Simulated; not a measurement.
YGa₂ in space group P6/mmm (No. 191; Y on 1a, Ga on 2d), the unnamed program at the r²SCAN level (PAW), all energies at zero smearing, with the estimated change up to a 700 eV cutoff added, with one set of potentials and settings (totals compare only within such a set). Cell of 3 atoms (1 Y, 2 Ga): -11442.608 eV.

| element | reference phase | E (eV/atom) |
|---|---|---|
| Y | P6_3/mmc, 2 atoms in the cell | -3859.7073 |
| Ga | Cmce, 4 atoms in the cell | -3790.2689 |

Formation energy per atom, worked out: (-11442.608 − 1×(-3859.7073) − 2×(-3790.2689))/3 = -0.788 eV/atom (-76 kJ per mol of atoms), at 0 K, without zero-point energy or fitted corrections.

Measured, for comparison: ΔH_f (eV/atom) -0.71 [room temperature; 298 K; as given in Amanda Wang, Ryan Kingsbury, Matthew McDermott et al., Scientific Reports (2021), doi:10.1038/s41598-021-94550-5] against -0.79. The calculation is for a static lattice.

The workflow started from a Materials Project entry (that database holds measured and hypothetical structures alike); the Crystallography Open Database files this formula in space group No. 191, but the cells were not matched. Its standing as an ambient phase is unchecked. The r²SCAN relaxation kept the symmetry of its start; its stability against distortions is not shown here. No spin polarisation was allowed. The references are the lowest solids computed at this level, not always the standard phases.

Potentials: the later of the program's two PAW sets.
